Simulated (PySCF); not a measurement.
**Ethene, 1,1-difluoro- (C2H2F2): electronic excitations at several levels of theory**

Aim: compute the electronic excitations of Ethene, 1,1-difluoro- (C2H2F2) (`C=C(F)F`) at several levels, and see how far they spread and what each costs.

Programs: PySCF 2.14.0, with density-fitted response routines of our own. Each step states its level of theory. These are calculated values for one molecule in the gas phase, unless marked as measured. Atoms are numbered from 0 throughout.

**The experiment to reproduce.**

From NIST CCCBDB Release 22 (SRD 101), experimental dipoles, for the gas: dipole moment 1.389 D.

How close the calculation comes is told below.

### 1 Starting geometry

6 atoms, charge 0, multiplicity 1; geometry from: MMFF94s.

Bonds of the start (Å): C0–C1 1.33, C1–F2 1.35, C1–F3 1.35, C0–H4 1.08, C0–H5 1.08.

### 2 Relaxing the molecule at PBE0-D3(BJ)/def2-SVP

Job settings and geometry (Å):

```
{"job": {"xc": "PBE0", "basis": "def2-SVP", "d3": "d3bj", "grid": 1, "kind": "geom"}, "charge": 0, "multiplicity": 1}
C      0.699482    -0.086789    -0.051807
C     -0.618518     0.076743     0.045811
F     -1.425659    -1.000783     0.113039
F     -1.140476     1.319178     0.077023
H      1.356447     0.772093    -0.106411
H      1.128723    -1.080442    -0.077653
```

On the command line:

```
$ OMP_NUM_THREADS=1 python probes_run.py task.json out
```

This one command runs all jobs of the session in turn.

Output:

```text
step   0  E = -276.56780200  max force = 0.043901
step   1  E = -276.57406593  max force = 0.017166
step   2  E = -276.57606076  max force = 0.011495
step   3  E = -276.57668623  max force = 0.006711
step   4  E = -276.57709414  max force = 0.002267
step   5  E = -276.57711590  max force = 0.000887
step   6  E = -276.57712108  max force = 0.000135
optimisation converged
```

It took 9.2 s on 1 thread, shared host.

Along the way:

| step | energy from step 0 (eV) | largest force component (eV/Å) |
| --- | --- | --- |
| 0 | 0.0000 | 2.2575 |
| 1 | -0.1705 | 0.8827 |
| 2 | -0.2247 | 0.5911 |
| 3 | -0.2418 | 0.3451 |
| 4 | -0.2529 | 0.1166 |
| 5 | -0.2534 | 0.0456 |
| 6 | -0.2536 | 0.0069 |

Distances of close pairs at the start and the end, largest changes first:

| bond | before (Å) | after (Å) | change (Å) |
| --- | --- | --- | --- |
| C1–F2 | 1.348 | 1.310 | -0.038 |
| C1–F3 | 1.348 | 1.311 | -0.037 |
| C0–C1 | 1.332 | 1.324 | -0.008 |
| C0–H4 | 1.083 | 1.088 | +0.006 |
| C0–H5 | 1.083 | 1.088 | +0.006 |

The final coordinates are the input of the step that follows.

| at the end point | value |
| --- | --- |
| point group (found at 0.08 Å tolerance) | C2v |
| rotational constants (GHz, main isotopes) | 11.084, 10.476, 5.386 |
| dipole moment (D) | 1.02 |

### 3 TDDFT and polarisability: BHandHLYP/def2-SVPD

Job settings and geometry (Å):

```
{"job": {"kind": "uv", "xc": "BHandHLYP", "basis": "def2-SVPD", "ip": true}, "charge": 0, "multiplicity": 1}
C      0.642995    -0.348563    -0.044191
C     -0.518849     0.280968     0.035519
F     -1.686118    -0.305750     0.136701
F     -0.670389     1.582666     0.024640
H      1.563022     0.227017    -0.125040
H      0.669339    -1.436339    -0.027629
```

With the program's defaults for keys left out, this is: TDDFT BHandHLYP/def2-SVPD, vertical, gas phase, core orbitals frozen in the response.

Output:

```text
coarse grid: 5584 points
cycle   1  E = -276.6440059634  dE =  6.181e-01  |g| = 6.344e-01  |ddm| = 2.933e+00
cycle   2  E = -276.6384936459  dE =  5.512e-03  |g| = 6.818e-01  |ddm| = 1.094e+00
cycle   3  E = -276.7230689340  dE = -8.458e-02  |g| = 2.915e-02  |ddm| = 6.052e-01
cycle   4  E = -276.7233269884  dE = -2.581e-04  |g| = 1.400e-02  |ddm| = 5.340e-02
cycle   5  E = -276.7233666999  dE = -3.971e-05  |g| = 6.174e-03  |ddm| = 1.973e-02
cycle   6  E = -276.7233749748  dE = -8.275e-06  |g| = 1.071e-03  |ddm| = 5.884e-03
final grid: 56368 points
cycle   7  E = -276.7480409670  dE = -8.845e-06  |g| = 1.597e-03  |ddm| = 3.268e-02
cycle   8  E = -276.7480410698  dE = -1.028e-07  |g| = 1.539e-03  |ddm| = 3.732e-03
cycle   9  E = -276.7480414755  dE = -4.057e-07  |g| = 1.480e-04  |ddm| = 1.164e-03
cycle  10  E = -276.7480414793  dE = -3.821e-09  |g| = 5.658e-05  |ddm| = 2.048e-04
cycle  11  E = -276.7480414800  dE = -7.430e-10  |g| = 9.341e-06  |ddm| = 7.126e-05
converged SCF energy = -276.7480414800

Static polarisability (au): isotropic 27.047, principal 20.415 25.432 35.294

Singlet excitations
state   eV       nm        f      main configurations
  1   7.4268    166.9   0.04735   H->L 0.98
  2   8.0236    154.5   0.38162   H->L+1 0.97
  3   8.5726    144.6   0.00127   H->L+2 0.97
  4   8.6935    142.6   0.00000   H->L+3 0.90
  5   9.7604    127.0   0.00000   H->L+4 0.94
  6  10.0579    123.3   0.01276   H->L+6 0.83, H->L+7 0.10
  7  10.3055    120.3   0.01051   H->L+5 0.98
  8  10.8108    114.7   0.09127   H->L+7 0.75, H->L+6 0.12, H-2->L+1 0.08
  9  10.8227    114.6   0.00004   H-1->L+1 0.97
 10  11.3753    109.0   0.04585   H-2->L+1 0.86, H->L+7 0.09

Triplet excitations (Tamm-Dancoff, eV): 4.5297 7.1375 8.3446 8.4197
Vertical ionisation energy (delta-SCF) = 10.4415 eV
```

Wall time 9.2 s (1 thread, shared host).

Frontier orbitals and where they lie:

| orbital | eV | atoms |
| --- | --- | --- |
| HOMO−3 | -14.90 | F3 41 %, F2 41 %, C0 8 % |
| HOMO−2 | -14.47 | C0 26 %, F3 24 %, F2 24 % |
| HOMO−1 | -13.65 | C0 40 %, H4 17 %, H5 17 % |
| HOMO | -9.02 | C0 42 %, C1 31 %, F2 10 % |
| LUMO | 1.13 | C1 36 %, C0 30 %, F2 10 % |
| LUMO+1 | 1.39 | C1 35 %, C0 29 %, H5 9 % |
| LUMO+2 | 2.08 | H5 19 %, C0 19 %, H4 19 % |

With each of the 10 states as a Gaussian band of 0.4 eV half-width at 1/e, the curve within the window shown has maxima at 154 nm (ε 16,000), 114 nm (ε 4,100) L/(mol cm). Beyond the last state computed it falls off for lack of states. The curve at chosen wavelengths:

| nm | ε (L/mol/cm) |
| --- | --- |
| 106 | 1092 |
| 109 | 2435 |
| 112 | 3555 |
| 115 | 3961 |
| 118 | 2461 |
| 121 | 1290 |
| 124 | 772 |
| 127 | 347 |
| 130 | 96 |
| 133 | 19 |
| 136 | 21 |
| 139 | 143 |
| 142 | 795 |
| 145 | 2985 |
| 148 | 7461 |
| 151 | 12778 |
| 154 | 15614 |
| 157 | 14271 |
| 160 | 10376 |
| 163 | 6563 |
| 166 | 4029 |
| 169 | 2554 |
| 172 | 1615 |
| 175 | 949 |
| 178 | 498 |
| 181 | 230 |

Further results of this job:

| property | computed | measured |
| --- | --- | --- |
| dipole moment (D) | 1.43 | 1.39 |
| polarisability (Å³) | 4.01 | – |
| HOMO–LUMO gap (eV) | 10.15 | – |
| −ε(HOMO) (eV) | 9.02 | – |

Measured: gas; NIST CCCBDB Release 22 (SRD 101), experimental dipoles.

### 4 TDDFT and polarisability: CAM-B3LYP/def2-SVPD

The job, as its differences from that of step 3:

```diff
@@ -1,2 +1,2 @@
-{"job": {"kind": "uv", "xc": "BHandHLYP", "basis": "def2-SVPD", "ip": true}, "charge": 0, "multiplicity": 1}
+{"job": {"kind": "uv", "xc": "CAM-B3LYP", "basis": "def2-SVPD", "ip": true}, "charge": 0, "multiplicity": 1}
 C      0.642995    -0.348563    -0.044191
```

With the program's defaults for keys left out, this is: TDDFT CAM-B3LYP/def2-SVPD, vertical, gas phase, core orbitals frozen in the response.

Output:

```text
coarse grid: 5584 points
cycle   1  E = -276.6658651944  dE =  6.083e-01  |g| = 6.566e-01  |ddm| = 3.004e+00
cycle   2  E = -276.6404336456  dE =  2.543e-02  |g| = 7.870e-01  |ddm| = 1.173e+00
cycle   3  E = -276.7498921601  dE = -1.095e-01  |g| = 2.648e-02  |ddm| = 6.687e-01
cycle   4  E = -276.7500797866  dE = -1.876e-04  |g| = 7.651e-03  |ddm| = 4.287e-02
cycle   5  E = -276.7500971963  dE = -1.741e-05  |g| = 1.457e-03  |ddm| = 1.391e-02
cycle   6  E = -276.7500978322  dE = -6.359e-07  |g| = 6.136e-04  |ddm| = 2.736e-03
final grid: 56368 points
cycle   7  E = -276.7880890405  dE = -1.519e-05  |g| = 3.270e-03  |ddm| = 3.548e-02
cycle   8  E = -276.7880883083  dE =  7.322e-07  |g| = 3.955e-03  |ddm| = 6.246e-03
cycle   9  E = -276.7880910531  dE = -2.745e-06  |g| = 2.404e-04  |ddm| = 2.778e-03
cycle  10  E = -276.7880910639  dE = -1.075e-08  |g| = 7.460e-05  |ddm| = 3.012e-04
cycle  11  E = -276.7880910652  dE = -1.353e-09  |g| = 1.741e-05  |ddm| = 1.234e-04
cycle  12  E = -276.7880910653  dE = -6.264e-11  |g| = 7.708e-06  |ddm| = 2.352e-05
converged SCF energy = -276.7880910653

Static polarisability (au): isotropic 27.776, principal 20.812 26.397 36.120

Singlet excitations
state   eV       nm        f      main configurations
  1   7.2007    172.2   0.04000   H->L 0.98
  2   7.8513    157.9   0.35605   H->L+1 0.96
  3   8.3847    147.9   0.00290   H->L+2 0.96
  4   8.5465    145.1   0.00000   H->L+3 0.89
  5   9.5540    129.8   0.00000   H->L+4 0.92
  6   9.8379    126.0   0.01203   H->L+6 0.81, H->L+7 0.12
  7  10.0933    122.8   0.01117   H->L+5 0.98
  8  10.2535    120.9   0.00000   H-1->L+1 0.98
  9  10.5692    117.3   0.05023   H->L+7 0.58, H-2->L+1 0.24, H->L+6 0.13
 10  10.8835    113.9   0.06728   H-2->L+1 0.72, H->L+7 0.23

Triplet excitations (Tamm-Dancoff, eV): 4.5995 6.9353 8.2073 8.2387
Vertical ionisation energy (delta-SCF) = 10.5649 eV
```

Run time: 13 s. Hardware: 1 thread, shared host.

In short: HOMO -9.24 eV, LUMO 1.28 eV; lowest singlet 7.20 eV.

### 5 Ultraviolet spectrum: wB97X-D/def2-SVPD

The job, as its differences from that of step 4:

```diff
@@ -1,2 +1,2 @@
-{"job": {"kind": "uv", "xc": "CAM-B3LYP", "basis": "def2-SVPD", "ip": true}, "charge": 0, "multiplicity": 1}
+{"job": {"kind": "uv", "xc": "wB97X-D", "basis": "def2-SVPD", "ip": true}, "charge": 0, "multiplicity": 1}
 C      0.642995    -0.348563    -0.044191
```

Method: TDDFT wB97X-D/def2-SVPD, vertical, gas phase, core orbitals frozen in the response.

Output:

```text
coarse grid: 5584 points
cycle   1  E = -276.6703703937  dE =  6.083e-01  |g| = 6.544e-01  |ddm| = 2.920e+00
cycle   2  E = -276.6695529815  dE =  8.174e-04  |g| = 7.041e-01  |ddm| = 1.129e+00
cycle   3  E = -276.7548325443  dE = -8.528e-02  |g| = 3.090e-02  |ddm| = 5.966e-01
cycle   4  E = -276.7550511836  dE = -2.186e-04  |g| = 1.258e-02  |ddm| = 4.544e-02
cycle   5  E = -276.7550821473  dE = -3.096e-05  |g| = 7.524e-03  |ddm| = 1.920e-02
cycle   6  E = -276.7550947442  dE = -1.260e-05  |g| = 7.502e-04  |ddm| = 7.812e-03
cycle   7  E = -276.7550951041  dE = -3.598e-07  |g| = 1.634e-04  |ddm| = 2.972e-03
final grid: 56368 points
cycle   8  E = -276.7911520549  dE = -6.912e-05  |g| = 6.215e-03  |ddm| = 1.160e-01
cycle   9  E = -276.7911519179  dE =  1.369e-07  |g| = 6.895e-03  |ddm| = 1.511e-02
cycle  10  E = -276.7911593351  dE = -7.417e-06  |g| = 3.139e-04  |ddm| = 4.435e-03
cycle  11  E = -276.7911593868  dE = -5.173e-08  |g| = 1.471e-04  |ddm| = 1.503e-03
cycle  12  E = -276.7911593940  dE = -7.174e-09  |g| = 2.726e-05  |ddm| = 3.143e-04
cycle  13  E = -276.7911593945  dE = -5.821e-10  |g| = 1.024e-05  |ddm| = 1.083e-04
converged SCF energy = -276.7911593945

Static polarisability (au): isotropic 27.863, principal 21.258 26.340 35.989

Singlet excitations
state   eV       nm        f      main configurations
  1   7.4455    166.5   0.05297   H->L+1 0.97
  2   7.9179    156.6   0.36288   H->L 0.96
  3   8.6921    142.6   0.00213   H->L+2 0.95
  4   8.7291    142.0   0.00000   H->L+3 0.89
  5   9.9958    124.0   0.00000   H->L+4 0.89
  6  10.1163    122.6   0.02226   H->L+6 0.71, H->L+7 0.20
  7  10.3120    120.2   0.00000   H-1->L 0.97
  8  10.4110    119.1   0.01029   H->L+5 0.98
  9  10.7383    115.5   0.01237   H-2->L 0.58, H->L+7 0.24, H->L+6 0.14
 10  11.0018    112.7   0.11376   H->L+7 0.50, H-2->L 0.38, H->L+6 0.08

Triplet excitations (Tamm-Dancoff, eV): 4.7652 7.3088 8.4122 8.5765
Vertical ionisation energy (delta-SCF) = 10.4764 eV
```

Wall time 10 s (1 thread, shared host).

In short: HOMO -9.73 eV, LUMO 2.18 eV; lowest singlet 7.45 eV.

### 6 Ultraviolet spectrum: LC-wPBE/def2-SVPD

The job, as its differences from that of step 5:

```diff
@@ -1,2 +1,2 @@
-{"job": {"kind": "uv", "xc": "wB97X-D", "basis": "def2-SVPD", "ip": true}, "charge": 0, "multiplicity": 1}
+{"job": {"kind": "uv", "xc": "LC-wPBE", "basis": "def2-SVPD", "ip": true}, "charge": 0, "multiplicity": 1}
 C      0.642995    -0.348563    -0.044191
```

Method: TDDFT LC-wPBE/def2-SVPD, vertical, gas phase, core orbitals frozen in the response.

Output:

```text
coarse grid: 5584 points
cycle   1  E = -276.5766307107  dE =  6.464e-01  |g| = 6.761e-01  |ddm| = 2.859e+00
cycle   2  E = -276.5940030650  dE = -1.737e-02  |g| = 6.665e-01  |ddm| = 1.130e+00
cycle   3  E = -276.6678970470  dE = -7.389e-02  |g| = 4.221e-02  |ddm| = 5.867e-01
cycle   4  E = -276.6682323333  dE = -3.353e-04  |g| = 1.813e-02  |ddm| = 5.623e-02
cycle   5  E = -276.6683308300  dE = -9.850e-05  |g| = 8.479e-03  |ddm| = 2.549e-02
cycle   6  E = -276.6683454799  dE = -1.465e-05  |g| = 1.294e-03  |ddm| = 1.086e-02
cycle   7  E = -276.6683466193  dE = -1.139e-06  |g| = 6.012e-04  |ddm| = 4.344e-03
final grid: 56368 points
cycle   8  E = -276.7168958744  dE = -1.973e-05  |g| = 1.030e-02  |ddm| = 3.902e-02
cycle   9  E = -276.7168906035  dE =  5.271e-06  |g| = 1.118e-02  |ddm| = 1.269e-02
cycle  10  E = -276.7169109337  dE = -2.033e-05  |g| = 1.499e-04  |ddm| = 6.475e-03
cycle  11  E = -276.7169109415  dE = -7.761e-09  |g| = 5.582e-05  |ddm| = 3.246e-04
cycle  12  E = -276.7169109423  dE = -8.163e-10  |g| = 1.550e-05  |ddm| = 8.436e-05
converged SCF energy = -276.7169109423

Static polarisability (au): isotropic 27.508, principal 20.570 26.043 35.912

Singlet excitations
state   eV       nm        f      main configurations
  1   7.7581    159.8   0.04597   H->L 0.94
  2   7.9232    156.5   0.36798   H->L+1 0.97
  3   8.8718    139.8   0.00000   H->L+4 0.46, H->L+3 0.36, H->L+10 0.09
  4   9.0703    136.7   0.00242   H->L+2 0.91
  5  10.2935    120.4   0.00000   H->L+4 0.36, H->L+3 0.29, H-1->L+1 0.23
  6  10.3688    119.6   0.01746   H->L+6 0.52, H->L+7 0.24, H->L+9 0.09
  7  10.3936    119.3   0.00000   H-1->L+1 0.71, H->L+4 0.14
  8  10.7450    115.4   0.00882   H->L+5 0.97
  9  10.8275    114.5   0.00239   H-2->L+1 0.84, H->L+6 0.11
 10  11.3287    109.4   0.12404   H->L+7 0.58, H->L+6 0.26

Triplet excitations (Tamm-Dancoff, eV): 4.4572 7.4413 8.4407 8.8666
Vertical ionisation energy (delta-SCF) = 10.5152 eV
```

Wall time 16 s (1 thread, shared host).

This run: HOMO -10.61 eV, LUMO 2.35 eV; lowest singlet 7.76 eV.

### 7 TDDFT and polarisability: PBE0/6-31G*

The job, as its differences from that of step 6:

```diff
@@ -1,2 +1,2 @@
-{"job": {"kind": "uv", "xc": "LC-wPBE", "basis": "def2-SVPD", "ip": true}, "charge": 0, "multiplicity": 1}
+{"job": {"kind": "uv", "xc": "PBE0", "basis": "6-31G*"}, "charge": 0, "multiplicity": 1}
 C      0.642995    -0.348563    -0.044191
```

Level: TDDFT PBE0/6-31G*, vertical, gas phase, core orbitals frozen in the response.

Output:

```text
coarse grid: 5584 points
cycle   1  E = -276.6980614143  dE =  5.898e-01  |g| = 6.690e-01  |ddm| = 2.330e+00
cycle   2  E = -276.6152336609  dE =  8.283e-02  |g| = 9.376e-01  |ddm| = 9.438e-01
cycle   3  E = -276.7806374217  dE = -1.654e-01  |g| = 7.202e-02  |ddm| = 6.025e-01
cycle   4  E = -276.7817939046  dE = -1.156e-03  |g| = 3.230e-02  |ddm| = 9.848e-02
cycle   5  E = -276.7820033390  dE = -2.094e-04  |g| = 8.643e-03  |ddm| = 2.907e-02
cycle   6  E = -276.7820203177  dE = -1.698e-05  |g| = 1.535e-03  |ddm| = 7.822e-03
cycle   7  E = -276.7820209052  dE = -5.875e-07  |g| = 1.333e-04  |ddm| = 1.210e-03
final grid: 56368 points
cycle   8  E = -276.7759618619  dE = -1.102e-05  |g| = 5.547e-03  |ddm| = 1.183e-02
cycle   9  E = -276.7759572440  dE =  4.618e-06  |g| = 7.710e-03  |ddm| = 8.807e-03
cycle  10  E = -276.7759682927  dE = -1.105e-05  |g| = 6.217e-04  |ddm| = 5.096e-03
cycle  11  E = -276.7759683767  dE = -8.391e-08  |g| = 1.510e-04  |ddm| = 6.712e-04
cycle  12  E = -276.7759683812  dE = -4.551e-09  |g| = 6.721e-05  |ddm| = 1.644e-04
cycle  13  E = -276.7759683823  dE = -1.078e-09  |g| = 6.411e-06  |ddm| = 5.553e-05
cycle  14  E = -276.7759683823  dE = -9.550e-12  |g| = 6.406e-07  |ddm| = 5.446e-06
converged SCF energy = -276.7759683823

Static polarisability (au): isotropic 20.695, principal 10.850 20.707 30.529

Singlet excitations
state   eV       nm        f      main configurations
  1   8.4885    146.1   0.37146   H->L 0.96
  2   8.8302    140.4   0.00001   H->L+1 0.99
  3   9.5235    130.2   0.00251   H->L+2 0.99
  4  10.4670    118.5   0.00000   H-1->L 1.00
  5  10.5254    117.8   0.00852   H->L+3 0.92
  6  10.8918    113.8   0.01365   H-2->L 0.92
  7  11.3902    108.9   0.00000   H-3->L 1.00
  8  12.0596    102.8   0.01975   H-4->L 0.93
  9  13.1575     94.2   0.00000   H->L+4 0.99
 10  13.5440     91.5   0.14535   H-1->L+1 0.86, H-3->L+1 0.10

Triplet excitations (Tamm-Dancoff, eV): 4.7496 8.3585 8.8765 9.7034
```

Run time: 2.9 s. Hardware: 1 thread, shared host.

In short: HOMO -7.33 eV, LUMO 1.08 eV; lowest singlet 8.49 eV.

### 8 Excited states and response: PBE0/def2-SVP

The job, as its differences from that of step 7:

```diff
@@ -1,2 +1,2 @@
-{"job": {"kind": "uv", "xc": "PBE0", "basis": "6-31G*"}, "charge": 0, "multiplicity": 1}
+{"job": {"kind": "uv", "xc": "PBE0", "basis": "def2-SVP"}, "charge": 0, "multiplicity": 1}
 C      0.642995    -0.348563    -0.044191
```

Method: TDDFT PBE0/def2-SVP, vertical, gas phase, core orbitals frozen in the response.

Output:

```text
coarse grid: 5584 points
cycle   1  E = -276.4545593605  dE =  5.648e-01  |g| = 6.693e-01  |ddm| = 2.514e+00
cycle   2  E = -276.3668591550  dE =  8.770e-02  |g| = 9.432e-01  |ddm| = 1.110e+00
cycle   3  E = -276.5377952358  dE = -1.709e-01  |g| = 7.117e-02  |ddm| = 6.972e-01
cycle   4  E = -276.5388578842  dE = -1.063e-03  |g| = 3.769e-02  |ddm| = 1.101e-01
cycle   5  E = -276.5391498873  dE = -2.920e-04  |g| = 7.621e-03  |ddm| = 3.373e-02
cycle   6  E = -276.5391629010  dE = -1.301e-05  |g| = 1.826e-03  |ddm| = 7.536e-03
cycle   7  E = -276.5391637105  dE = -8.094e-07  |g| = 1.459e-04  |ddm| = 1.458e-03
final grid: 56368 points
cycle   8  E = -276.5749742544  dE = -1.306e-05  |g| = 4.499e-03  |ddm| = 1.258e-02
cycle   9  E = -276.5749717725  dE =  2.482e-06  |g| = 5.953e-03  |ddm| = 7.639e-03
cycle  10  E = -276.5749787108  dE = -6.938e-06  |g| = 6.483e-04  |ddm| = 4.504e-03
cycle  11  E = -276.5749787962  dE = -8.539e-08  |g| = 1.223e-04  |ddm| = 6.940e-04
cycle  12  E = -276.5749787988  dE = -2.586e-09  |g| = 6.401e-05  |ddm| = 1.505e-04
cycle  13  E = -276.5749787998  dE = -1.012e-09  |g| = 6.351e-06  |ddm| = 5.752e-05
cycle  14  E = -276.5749787998  dE = -9.038e-12  |g| = 7.407e-07  |ddm| = 5.744e-06
converged SCF energy = -276.5749787998

Static polarisability (au): isotropic 21.114, principal 12.481 20.304 30.558

Singlet excitations
state   eV       nm        f      main configurations
  1   8.3978    147.6   0.38442   H->L 0.96
  2   8.6717    143.0   0.00002   H->L+2 0.99
  3   8.8415    140.2   0.01020   H->L+1 0.99
  4  10.3040    120.3   0.02148   H->L+3 0.95
  5  10.3286    120.0   0.00000   H-1->L 1.00
  6  10.8143    114.6   0.01415   H-2->L 0.96
  7  11.2751    110.0   0.00000   H-3->L 1.00
  8  11.8702    104.4   0.00000   H->L+4 0.99
  9  12.0290    103.1   0.01716   H-4->L 0.93
 10  12.9434     95.8   0.16346   H-1->L+1 0.96

Triplet excitations (Tamm-Dancoff, eV): 4.7224 8.2632 8.3842 9.5322
```

Wall time 3.1 s (1 thread, shared host).

In short: HOMO -7.61 eV, LUMO 0.72 eV; lowest singlet 8.40 eV.

### 9 Excited states and response: PBE0/def2-TZVP

The job, as its differences from that of step 8:

```diff
@@ -1,2 +1,2 @@
-{"job": {"kind": "uv", "xc": "PBE0", "basis": "def2-SVP"}, "charge": 0, "multiplicity": 1}
+{"job": {"kind": "uv", "xc": "PBE0", "basis": "def2-TZVP"}, "charge": 0, "multiplicity": 1}
 C      0.642995    -0.348563    -0.044191
```

Method: TDDFT PBE0/def2-TZVP, vertical, gas phase, core orbitals frozen in the response.

Output:

```text
coarse grid: 5584 points
cycle   1  E = -276.8253126418  dE =  5.955e-01  |g| = 6.669e-01  |ddm| = 2.020e+00
cycle   2  E = -276.7377058602  dE =  8.761e-02  |g| = 9.669e-01  |ddm| = 7.771e-01
cycle   3  E = -276.9019765627  dE = -1.643e-01  |g| = 7.079e-02  |ddm| = 4.818e-01
cycle   4  E = -276.9029322885  dE = -9.557e-04  |g| = 4.035e-02  |ddm| = 8.450e-02
cycle   5  E = -276.9032434759  dE = -3.112e-04  |g| = 9.839e-03  |ddm| = 2.738e-02
cycle   6  E = -276.9032620364  dE = -1.856e-05  |g| = 2.392e-03  |ddm| = 6.523e-03
cycle   7  E = -276.9032633419  dE = -1.305e-06  |g| = 1.867e-04  |ddm| = 1.439e-03
final grid: 56368 points
cycle   8  E = -276.9047971224  dE = -4.042e-05  |g| = 3.906e-03  |ddm| = 2.977e-02
cycle   9  E = -276.9047966416  dE =  4.808e-07  |g| = 4.254e-03  |ddm| = 5.025e-03
cycle  10  E = -276.9048004053  dE = -3.764e-06  |g| = 8.718e-04  |ddm| = 2.493e-03
cycle  11  E = -276.9048005157  dE = -1.104e-07  |g| = 1.650e-04  |ddm| = 6.007e-04
cycle  12  E = -276.9048005197  dE = -4.052e-09  |g| = 7.016e-05  |ddm| = 1.466e-04
cycle  13  E = -276.9048005208  dE = -1.098e-09  |g| = 1.371e-05  |ddm| = 4.679e-05
cycle  14  E = -276.9048005209  dE = -4.138e-11  |g| = 1.161e-06  |ddm| = 9.025e-06
converged SCF energy = -276.9048005209

Static polarisability (au): isotropic 25.553, principal 18.205 24.196 34.258

Singlet excitations
state   eV       nm        f      main configurations
  1   8.0163    154.7   0.36140   H->L 0.96
  2   8.1230    152.6   0.03518   H->L+1 0.99
  3   8.4663    146.4   0.00001   H->L+2 0.98
  4   9.1851    135.0   0.01436   H->L+3 0.98
  5  10.2564    120.9   0.00000   H-1->L 0.98
  6  10.4306    118.9   0.00000   H->L+4 0.96
  7  10.7209    115.6   0.00239   H-2->L 0.64, H->L+5 0.35
  8  10.7853    115.0   0.00489   H->L+5 0.64, H-2->L 0.35
  9  11.2244    110.5   0.00000   H-3->L 1.00
 10  11.9408    103.8   0.01611   H-4->L 0.92

Triplet excitations (Tamm-Dancoff, eV): 4.6734 7.6778 8.0738 8.7193
```

Run time: 7 s. Hardware: 1 thread, shared host.

In short: HOMO -7.71 eV, LUMO 0.49 eV; lowest singlet 8.02 eV.

(Part 1 of 2 ends here.)
